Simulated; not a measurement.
Results of LC-ωPBE (PAW) for rock-salt SrTe.

Run with plane-wave cutoff 460 eV, 8×8×8 k mesh, Fermi–Dirac smearing 0.01 eV, scalar-relativistic PAW data made under PBE.

Cell (relaxed at this level):

```cif
data_Sr4Te4
_chemical_formula_sum 'Sr4 Te4'
_space_group_name_H-M_alt 'Fm-3m'
_space_group_IT_number 225
_space_group_name_Hall '-F 4 2 3'
_cell_length_a 6.66670
_cell_length_b 6.66670
_cell_length_c 6.66670
_cell_angle_alpha 90.000
_cell_angle_beta 90.000
_cell_angle_gamma 90.000
loop_
_atom_site_label
_atom_site_type_symbol
_atom_site_symmetry_multiplicity
_atom_site_Wyckoff_symbol
_atom_site_fract_x
_atom_site_fract_y
_atom_site_fract_z
_atom_site_occupancy
Sr1 Sr 4 a 0.00000 0.00000 0.00000 1
Te1 Te 4 b 0.50000 0.50000 0.50000 1
```
(The calculation used a cell of 2 atoms; values per cell refer to that cell.)

What does this level give for the direct gap at Γ, bulk modulus B0 and band gap?


direct gap at Γ: 8.12 eV
bulk modulus B0: 37.0 GPa
band gap: 6.76 eV (on the SCF k mesh)

Measured, for comparison: bulk modulus 39.5 GPa (temperature not stated, no zero-point or thermal correction; as tabulated in Roshan et al. (2021), arXiv:2110.13857). Computed (rounded) less measured: bulk modulus -6 %.

Spin–orbit coupling is not included; with these elements it can move the gap by several tenths of an eV or more.

Static lattice: no zero-point or thermal effects.

Computing time: around 20 core-minutes (rough).

The program is a quantum-chemistry and plane-wave code.
